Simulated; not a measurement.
Task: Al (fcc (Cu type), space group No. 225) is relaxed with the unnamed program at the r²SCAN level (PAW). What lattice parameters of the conventional cell result?

Result: a = 3.992 Å.

Measured, for comparison: a (Å) 4.018 [static lattice; 0 K; as given in Daniel Mejia-Rodriguez, S. B. Trickey, Physical review. B. (2018), arXiv:1807.09216] against 3.992. The calculation is for a static lattice.

Space group Fm-3m (fcc (Cu type)). The r²SCAN relaxation kept the symmetry of its start.

Potentials: the later of the program's two PAW sets.
